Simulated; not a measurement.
Property card for BaO

BaO:
```cif
data_Ba4O4
_chemical_formula_sum 'Ba4 O4'
_space_group_name_H-M_alt 'Fm-3m'
_space_group_IT_number 225
_space_group_name_Hall '-F 4 2 3'
_cell_length_a 5.57412
_cell_length_b 5.57412
_cell_length_c 5.57412
_cell_angle_alpha 90.000
_cell_angle_beta 90.000
_cell_angle_gamma 90.000
loop_
_atom_site_label
_atom_site_type_symbol
_atom_site_symmetry_multiplicity
_atom_site_Wyckoff_symbol
_atom_site_fract_x
_atom_site_fract_y
_atom_site_fract_z
_atom_site_occupancy
Ba1 Ba 4 a 0.00000 0.00000 0.00000 1
O1 O 4 b 0.50000 0.50000 0.50000 1
```
(The calculation used a cell of 2 atoms; values per cell refer to that cell.)

Space group Fm-3m (No. 225), rock salt; conventional cell a = 5.574 Å, b = 5.574 Å, c = 5.574 Å, α = 90.00°, β = 90.00°, γ = 90.00°.

Method: PBE (plane waves, PAW). The cell and atoms are relaxed at this level. Other levels are named where they apply.

**Cell and energy**

```
Quantity                                                      Result
-----------------------------------------------------  -------------
Volume per atom                                             21.65 Å³
Density                                                   5.88 g/cm³
Formation energy from the elements (no fitted shifts)  -2.51 eV/atom
```

**Electronic structure**

```
Item                                                                             Result
------------------------------------------------  -------------------------------------
Band gap                                                               2.10 eV (direct)
Valence-band maximum                                                               at X
Conduction-band minimum                                     at X (3 equivalent valleys)
Electron effective mass                           0.40, 0.40, 1.2 mₑ (principal values)
Electron effective mass with spin–orbit coupling  0.40, 0.40, 1.2 mₑ (principal values)
Hole effective mass                                0.43, 3.9, 3.9 mₑ (principal values)
Hole effective mass with spin–orbit coupling       0.47, 2.4, 2.4 mₑ (principal values)
Gap with spin–orbit coupling                                                    2.06 eV
```

**Mechanics**

```
Item                                   Value
----------------------------------  --------
Bulk modulus (Birch–Murnaghan fit)  689 kbar
Pressure derivative B′                   4.6
```

Measured values beside these (the calculation is for a static lattice, so differences also hold thermal and zero-point effects unless the basis says static lattice):

| quantity | measured | PBE | basis and source |
|---|---|---|---|
| gap (eV) | 4.40 | 2.10 (2.06 with spin–orbit coupling) | temperature not stated; as given in arXiv:2211.14644 |
| a (Å) | 5.540 | 5.574 | room temperature; 300 K; as given in Juan A. Santana, Jaron T. Krogel, Paul R. C. Kent et al., The Journal of Chemical Physics (2016), arXiv:1608.06321 |
| B₀ (GPa) | 74.1 | 68.9 | room temperature; 300 K; as given in Juan A. Santana, Jaron T. Krogel, Paul R. C. Kent et al., The Journal of Chemical Physics (2016), arXiv:1608.06321 |
| ΔH_f (eV/atom) | -2.84 | -2.51 | room temperature; 298 K; as given in arXiv:1811.08952 |

Symmetry was held in the PBE relaxation. The references are the lowest solids computed at this level, not always the standard phases (solids in place of the gases). Spin–orbit coupling is left out wherever it is not named.

Potentials: the earlier of the program's two PAW sets.
